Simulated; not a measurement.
Results of PBEsol-D3(BJ) (plane waves, PAW) for rock-salt EuTe.

Run with plane-wave cutoff 520 eV, 14×14×14 k mesh, Fermi–Dirac smearing 0.05 eV, spin-polarised with parallel moments, scalar-relativistic PAW data made under PBE.

Computed points:

| V (Å³/atom) | E − E_lowest (meV/atom) | P (GPa) |
|---|---|---|
| 28.977 | 17.16 | 3.15 |
| 29.594 | 7.33 | 1.98 |
| 30.210 | 1.76 | 0.93 |
| 30.827 | 0.00 | 0.00 |
| 31.443 | 1.64 | -0.84 |
| 32.060 | 6.33 | -1.59 |
| 32.676 | 13.76 | -2.26 |

**Question.** Fit the third-order Birch–Murnaghan equation and give B0 and B′.

**Answer.** V0 = 30.826 Å³/atom, B0 = 44.2 GPa, B′ = 4.6 (fit to the energies at full precision).

Measured, for comparison: equilibrium volume per atom 35.90 Å³/atom (temperature not stated, not corrected to a static lattice; as tabulated in Söllinger et al. (2010), arXiv:0907.3836). Computed (rounded) less measured: equilibrium volume per atom -14.1 %. For the largest miss, another phase or state or a fault of the measured value is possible beside the level's own.

Note: the magnetic order was assumed, not searched for or taken from measurement; the 4f shell is treated without U or exact exchange, so its levels and filling can be wrong; the volume lies 14 % below that of the published cell.

Spin–orbit coupling is not included; it can open a gap where bands touch, and shift volumes and moduli.

The computed numbers hold no vibrational or temperature effects.

Computing time: about 7 core-minutes (a rough figure).

The program is an electronic-structure code.
